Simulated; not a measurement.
# AlP (triplet): the correlation ladder at distance Al1–P2 = 2.002 Å, 6-31G, part 2 of 2

Gaussian basis; 6-31G, core rule «outside noble gas», up to 10 orbitals frozen.

## (12) CASSCF and MRCISD+Q, 4 electrons in 4 orbitals

Contents of in.yaml:

```yaml
crystal:
  periodic: [false, false, false]
  atoms:
    - {symbol: Al, position_ang: [0.000000, 0.000000, 0.000000]}
    - {symbol: P, position_ang: [0.000000, 0.000000, 2.002000]}
basis:
  gaussian: {orbitals: 6-31G}
magnetization: {spin_polarized: false, initial_magnetization: 2}
correlation: {method: fic_mrcisd_q, electrons: outside_noble_gas, active_space: {window: {electrons: 4, orbitals: 4}}}
```

The run is started by

```sh
$ dft run in.yaml --threads 1 --pin off --events-out ev --progress --plain --max-ram 2393MiB
```

What it wrote (excerpt; [...] marks lines left out):

```text
Functional definition: HF
  name "HF"
  cite "Fock, Z. Phys. 61, 126 (1930) doi:10.1007/BF01340294"
  parent pbe
[...]
278 factors; integrals over basis functions are off by at most 1.1e-4 eV
[...]
mean field -15850.84816990 eV, -582.5079261529 hartree, gradient 1.3e-6 eV, S^2 2.000000; 9 other end points of the search recorded, 0 dependent functions left out
reference -15850.84816990 eV, -582.5079261529 hartree; 15, 13 occupied and 11, 13 virtual orbitals, 278 factors
state -15851.24475202 eV, -582.5225002773 hartree
contracted CI cycle   1: correlation 0.00000000 eV, 0.0000000000 hartree, residual 7.53e0 eV
contracted CI cycle   2: correlation -1.67572683 eV, -0.0615818250 hartree, residual 1.80e0 eV
contracted CI cycle   3: correlation -1.81421540 eV, -0.0666711861 hartree, residual 6.90e-1 eV
contracted CI cycle   4: correlation -1.83518495 eV, -0.0674418028 hartree, residual 2.85e-1 eV
contracted CI cycle   5: correlation -1.83915517 eV, -0.0675877057 hartree, residual 1.26e-1 eV
contracted CI cycle   6: correlation -1.83998914 eV, -0.0676183537 hartree, residual 6.02e-2 eV
contracted CI cycle   7: correlation -1.84020072 eV, -0.0676261292 hartree, residual 3.10e-2 eV
contracted CI cycle   8: correlation -1.84024459 eV, -0.0676277413 hartree, residual 1.30e-2 eV
contracted CI cycle   9: correlation -1.84025140 eV, -0.0676279916 hartree, residual 4.79e-3 eV
contracted CI cycle  10: correlation -1.84025233 eV, -0.0676280258 hartree, residual 1.78e-3 eV
contracted CI cycle  11: correlation -1.84025246 eV, -0.0676280306 hartree, residual 6.44e-4 eV
contracted CI cycle  12: correlation -1.84025248 eV, -0.0676280313 hartree, residual 2.21e-4 eV
state -15851.24475202 eV, -582.5225002773 hartree; corrected -15853.25148038 eV, -582.5962461841 hartree
Total energy: -15853.25148038 eV, -582.5962461841 hartree
```

Run time: 1.8 s. Hardware: 1 thread of Arm Neoverse V1, shared host.

From the report: 36 determinants; active occupations 1.92, 1.01, 1.00, 0.07.

## (13) CASSCF and NEVPT2, 4 electrons in 4 orbitals

Edit in.yaml of step 12 so:

```diff
@@ -8,2 +8,2 @@
 magnetization: {spin_polarized: false, initial_magnetization: 2}
-correlation: {method: fic_mrcisd_q, electrons: outside_noble_gas, active_space: {window: {electrons: 4, orbitals: 4}}}
+correlation: {method: sc_nevpt2, electrons: outside_noble_gas, active_space: {window: {electrons: 4, orbitals: 4}}}
```

Launched as before.

What it wrote:

```text
Functional definition: HF
  name "HF"
  cite "Fock, Z. Phys. 61, 126 (1930) doi:10.1007/BF01340294"
  parent pbe
  exchange = exact_x
  correlation = 0
278 factors; integrals over basis functions are off by at most 1.1e-4 eV
mean field evaluation 1: about -15850.1950 eV, gradient 8.8e0 eV
mean field evaluation 2: about -15850.1989 eV, gradient 8.8e0 eV
mean field evaluation 4: about -15850.8034 eV, gradient 1.3e0 eV
mean field evaluation 8: about -15850.8419 eV, gradient 2.2e-1 eV
mean field evaluation 16: about -15850.8482 eV, gradient 1.3e-6 eV
mean field evaluation 32: about -15850.5043 eV, gradient 2.3e-1 eV
mean field evaluation 64: about -15850.4936 eV, gradient 2.7e-3 eV
mean field -15850.84816990 eV, -582.5079261529 hartree, gradient 1.3e-6 eV, S^2 2.000000; 9 other end points of the search recorded, 0 dependent functions left out
reference -15850.84816990 eV, -582.5079261529 hartree; 15, 13 occupied and 11, 13 virtual orbitals, 278 factors
state -15851.24475202 eV, -582.5225002773 hartree
state -15851.24475202 eV, -582.5225002773 hartree; corrected -15852.76449927 eV, -582.5783499584 hartree
Total energy: -15852.76449927 eV, -582.5783499584 hartree
```

Run time: 1.8 s. Hardware: 1 thread of Arm Neoverse V1, shared host.

From the report: 36 determinants; active occupations 1.92, 1.01, 1.00, 0.07.

## (14) CASSCF and MRCISD+Q, 8 electrons in 8 orbitals

Contents of in.yaml:

```yaml
crystal:
  periodic: [false, false, false]
  atoms:
    - {symbol: Al, position_ang: [0.000000, 0.000000, 0.000000]}
    - {symbol: P, position_ang: [0.000000, 0.000000, 2.002000]}
basis:
  gaussian: {orbitals: 6-31G}
magnetization: {spin_polarized: false, initial_magnetization: 2}
correlation: {method: fic_mrcisd_q, electrons: outside_noble_gas, active_space: {window: {electrons: 8, orbitals: 8}, shells: [{species: Al, l: s, shell: 3}, {species: Al, l: p, shell: 3}, {species: P, l: s, shell: 3}, {species: P, l: p, shell: 3}]}}
```

Launched as before.

What it wrote (excerpt; [...] marks lines left out):

```text
Functional definition: HF
  name "HF"
  cite "Fock, Z. Phys. 61, 126 (1930) doi:10.1007/BF01340294"
  parent pbe
[...]
496 factors; integrals over basis functions are off by at most 7.5e-8 eV
[...]
mean field -15850.84827888 eV, -582.5079301579 hartree, gradient 1.2e-6 eV, S^2 2.000000; 9 other end points of the search recorded, 0 dependent functions left out
reference -15850.84827888 eV, -582.5079301579 hartree; 15, 13 occupied and 11, 13 virtual orbitals, 496 factors
state -15852.56908664 eV, -582.5711686766 hartree
contracted CI cycle   1: correlation 0.00000000 eV, 0.0000000000 hartree, residual 5.10e0 eV
contracted CI cycle   2: correlation -0.71593807 eV, -0.0263102390 hartree, residual 1.06e0 eV
contracted CI cycle   3: correlation -0.74729113 eV, -0.0274624423 hartree, residual 2.29e-1 eV
contracted CI cycle   4: correlation -0.74883052 eV, -0.0275190142 hartree, residual 5.51e-2 eV
contracted CI cycle   5: correlation -0.74891497 eV, -0.0275221177 hartree, residual 1.41e-2 eV
contracted CI cycle   6: correlation -0.74892067 eV, -0.0275223268 hartree, residual 3.47e-3 eV
contracted CI cycle   7: correlation -0.74892099 eV, -0.0275223388 hartree, residual 8.15e-4 eV
state -15852.56908664 eV, -582.5711686766 hartree; corrected -15853.33691338 eV, -582.5993857891 hartree
Total energy: -15853.33691338 eV, -582.5993857891 hartree
Checks for a lower state left out: starts, orbital_swaps
```

It took 4.6 s on 1 thread of Arm Neoverse V1, shared host.

From the report: 1,216 determinants; active occupations 1.99, 1.93, 1.93, 1.02, 0.98, 0.08, 0.04, 0.02.

## (15) CASSCF and NEVPT2, 8 electrons in 8 orbitals

Contents of in.yaml:

```yaml
crystal:
  periodic: [false, false, false]
  atoms:
    - {symbol: Al, position_ang: [0.000000, 0.000000, 0.000000]}
    - {symbol: P, position_ang: [0.000000, 0.000000, 2.002000]}
basis:
  gaussian: {orbitals: 6-31G}
magnetization: {spin_polarized: false, initial_magnetization: 2}
correlation: {method: sc_nevpt2, electrons: outside_noble_gas, active_space: {window: {electrons: 8, orbitals: 8}, shells: [{species: Al, l: s, shell: 3}, {species: Al, l: p, shell: 3}, {species: P, l: s, shell: 3}, {species: P, l: p, shell: 3}]}}
```

Launched as before.

What it wrote (excerpt; [...] marks lines left out):

```text
Functional definition: HF
  name "HF"
  cite "Fock, Z. Phys. 61, 126 (1930) doi:10.1007/BF01340294"
  parent pbe
[...]
496 factors; integrals over basis functions are off by at most 7.5e-8 eV
[...]
mean field -15850.84827888 eV, -582.5079301579 hartree, gradient 1.2e-6 eV, S^2 2.000000; 9 other end points of the search recorded, 0 dependent functions left out
reference -15850.84827888 eV, -582.5079301579 hartree; 15, 13 occupied and 11, 13 virtual orbitals, 496 factors
state -15852.56908664 eV, -582.5711686766 hartree
state -15852.56908664 eV, -582.5711686766 hartree; corrected -15853.10936072 eV, -582.5910233830 hartree
Total energy: -15853.10936072 eV, -582.5910233830 hartree
Checks for a lower state left out: starts, orbital_swaps
```

Wall time 3.9 s (1 thread of Arm Neoverse V1, shared host).

From the report: 1,216 determinants; active occupations 1.99, 1.93, 1.93, 1.02, 0.98, 0.08, 0.04, 0.02.

## (16) Full CI

Contents of in.yaml:

```yaml
crystal:
  periodic: [false, false, false]
  atoms:
    - {symbol: Al, position_ang: [0.000000, 0.000000, 0.000000]}
    - {symbol: P, position_ang: [0.000000, 0.000000, 2.002000]}
basis:
  gaussian: {orbitals: 6-31G}
magnetization: {spin_polarized: false, initial_magnetization: 2}
correlation: {method: fci, electrons: outside_noble_gas}
```

Launched as before.

What it wrote (excerpt; [...] marks lines left out):

```text
Functional definition: HF
  name "HF"
  cite "Fock, Z. Phys. 61, 126 (1930) doi:10.1007/BF01340294"
  parent pbe
[...]
496 factors; integrals over basis functions are off by at most 7.5e-8 eV
[...]
mean field -15850.84827888 eV, -582.5079301579 hartree, gradient 1.2e-6 eV, S^2 2.000000; 9 other end points of the search recorded, 0 dependent functions left out
[...]
determinant -15850.84827888 eV, -582.5079301579 hartree, with singles and doubles -15853.20916461 eV, -582.5946911081 hartree
determinant -15850.49366819 eV, -582.4948984556 hartree, with singles and doubles -15852.37449925 eV, -582.5640177221 hartree
10 core orbitals not correlated: weight in the atoms' cores, before any rotation towards them, 1.000 or more for the frozen orbitals, at most 0.000 for the correlated occupied ones
reference -15850.84827888 eV, -582.5079301579 hartree; 5, 3 occupied and 11, 13 virtual orbitals, 496 factors
state -15853.34180174 eV, -582.5995654330 hartree
Total energy: -15853.34180174 eV, -582.5995654330 hartree
```

It took 8 s on 1 thread of Arm Neoverse V1, shared host.

From the report: 827,904 determinants, symmetry B2.

## (17) Natural occupations

Natural occupations of the FCI state about the gap (report; correlated orbitals 1 to 10): 1.980, 1.924, 1.914, 1.013, 0.983, 0.079, 0.045, 0.025, 0.010, 0.008. The count of effectively unpaired electrons, Σ n²(2 − n)², is 2.08; a single determinant of this spin has 2.

## (18) All levels against the top one

The yardstick is full CI for this spin, exact in this basis with these frozen cores. Rows without a time come out of other runs: HF, MP2 and CCSD of CCSD(T), CCSDT of CCSDT(Q), CASSCF and MRCISD of the multireference runs. The times of RCCSD(T), UCCSD(T) include forces.

```
          method  energy from the lowest RHF (kJ/mol)  from FCI (kJ/mol)   time
             RHF                                  0.0             +240.6       
             UHF                                -10.6             +230.0       
            RMP2                               -186.3              +54.3       
            UMP2                               -180.8              +59.8       
            CISD                               -220.5              +20.1  1.1 s
           RCCSD                               -227.9              +12.7       
           UCCSD                               -228.8              +11.8       
        RCCSD(T)                               -237.8               +2.8  1.4 s
        UCCSD(T)                               -237.6               +3.0  2.5 s
         BCCD(T)                               -237.2               +3.4  1.6 s
          RCCSDT                               -240.2               +0.4       
          UCCSDT                               -240.3               +0.3       
          CISDTQ                               -240.1               +0.5  3.2 s
       RCCSDT(Q)                               -240.4               +0.2  4.6 s
       UCCSDT(Q)                               -240.7               -0.1  5.5 s
         RCCSDTQ                               -240.6                0.0   29 s
         UCCSDTQ                               -240.6                0.0   29 s
     CASSCF pair                                -38.3             +202.3       
     NEVPT2 pair                               -184.9              +55.7  1.8 s
     MRCISD pair                               -215.8              +24.8       
   MRCISD+Q pair                               -231.9               +8.7  1.8 s
  CASSCF valence                               -166.0              +74.6       
  NEVPT2 valence                               -218.2              +22.4  3.9 s
  MRCISD valence                               -238.3               +2.3       
MRCISD+Q valence                               -240.1               +0.5  4.6 s
             FCI                               -240.6                  0    8 s
```

Among the levels timed on like hardware and quicker than the yardstick, those that no quicker one beats, quickest first: CISD (1.1 s, +20.1 kJ/mol); RCCSD(T) (1.4 s, +2.8 kJ/mol); CISDTQ (3.2 s, +0.5 kJ/mol); RCCSDT(Q) (4.6 s, +0.2 kJ/mol); UCCSDT(Q) (5.5 s, -0.1 kJ/mol).

## (19) What came out

What follows sums up all 2 parts.

```
                         quantity                                                                                                                          value
         FCI below the RHF energy                                                                                                                     -2.4936 eV
                    RMP2 from FCI                                                                                                                   +54.3 kJ/mol
                    UMP2 from FCI                                                                                                                   +59.8 kJ/mol
                   RCCSD from FCI                                                                                                                   +12.7 kJ/mol
                RCCSD(T) from FCI                                                                                                                    +2.8 kJ/mol
                UCCSD(T) from FCI                                                                                                                    +3.0 kJ/mol
               RCCSDT(Q) from FCI                                                                                                                    +0.2 kJ/mol
               UCCSDT(Q) from FCI                                                                                                                    -0.1 kJ/mol
             NEVPT2 pair from FCI                                                                                                                   +55.7 kJ/mol
           MRCISD+Q pair from FCI                                                                                                                    +8.7 kJ/mol
          NEVPT2 valence from FCI                                                                                                                   +22.4 kJ/mol
levels within 1 kcal/mol (43 meV)  RCCSD(T), UCCSD(T), BCCD(T), RCCSDT, UCCSDT, CISDTQ, RCCSDT(Q), UCCSDT(Q), RCCSDTQ, UCCSDTQ, MRCISD valence, MRCISD+Q valence
                    T1 diagnostic                                                                                                                          0.040
   effectively unpaired electrons                                                                                                                           2.08
```

RCCSD(T) lands +2.8 kJ/mol from the yardstick (1.2 % of the correlation energy). One determinant dominates. Of the multireference levels listed MRCISD+Q valence comes nearest in total energy (+0.5 kJ/mol), which doesn't show that its space is the better one. These misses are within one basis, not against nature; the frozen cores of restricted and unrestricted runs differ, which can shift their rows.

UCCSDT(Q) reaches 0.1 kJ/mol from the reference in 5.5 s, where FCI took 8 s; the quickest level in the cost chart, CISD, takes 1.1 s and misses by 20.1 kJ/mol.
